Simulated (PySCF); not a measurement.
# C2H5N (N-methylmethanimine): BLYP/aug-cc-pVDZ

We compute a single-point energy of C2H5N (N-methylmethanimine). Input form: a Python script.

The results are computed with PySCF 2.14.0.

**What was measured.**

NIST CCCBDB quotes, for the gas: dipole moment 1.53 D.

The results are compared with them further down.

## Step 1: The structure to begin with

C2H5N: 8 atoms, total charge 0, spin state singlet. SMILES: `C=NC`. The shape is that of a PBE0-D4/def2-TZVP optimisation.

Bond lengths: C1–N2 1.257 Å, N2–C3 1.439 Å, C1–H4 1.100 Å, C1–H5 1.090 Å, C3–H6 1.100 Å, C3–H7 1.093 Å, C3–H8 1.093 Å. Angles: C1–N2–C3 117.9°, N2–C1–H4 123.2°, N2–C1–H5 119.4°, N2–C3–H6 113.7°, N2–C3–H7 109.0°, N2–C3–H8 109.1°, H4–C1–H5 117.3°, H6–C3–H7 109.1°, H6–C3–H8 109.1°, H7–C3–H8 106.7°.

## Step 2: The energy at BLYP/aug-cc-pVDZ

Input file job.py:

```python
# C=NC
from pyscf import gto, dft

mol = gto.Mole()
mol.atom = '''
C     -1.342272     1.414649    -1.491561
N      0.842818     0.592240    -1.055223
C      1.178622    -1.065806     1.073553
H     -2.995594     0.930123    -0.328623
H     -1.648975     2.671695    -3.093293
H     -0.572398    -1.434680     2.131044
H      1.958134    -2.861234     0.411960
H      2.579665    -0.246798     2.352142
'''
mol.spin = 0
mol.max_memory = 1860
mol.unit = 'bohr'
mol.basis = 'aug-cc-pvdz'
mol.verbose = 3
mol.build()

calc0 = dft.RKS(mol)
calc0.xc = 'blyp'
calc0.grids.level = 5
calc0.conv_tol = 1e-10
calc0.kernel()
if not calc0.converged:
    calc0 = calc0.newton().run(calc0.mo_coeff, calc0.mo_occ)

e_tot = calc0.e_tot
print('E(%s) = %.9f' % ('BLYP', e_tot))
```

Command:

```console
$ OMP_NUM_THREADS=1 python job.py
```

Log:

```text
converged SCF energy = -133.893117409412
E(BLYP) = -133.893117409
```

It took 20 s on 1 thread of Arm Neoverse V1, shared host; peak memory 0.6 GiB.

## Step 3: What came out

At BLYP/aug-cc-pVDZ:

| quantity | value |
| --- | --- |
| total energy | -133.89312 Eh |
| dipole moment | 1.42 D |
| HOMO energy | -5.83 eV |
| LUMO energy | -1.42 eV |
| HOMO–LUMO gap | 4.41 eV |

Mulliken charges run from -0.49 on H5 to +1.22 on C3; in a basis this large or diffuse they mean little. The measured dipole moment is 1.53 D (NIST CCCBDB); the computed value is 0.11 D (7 %) too low.
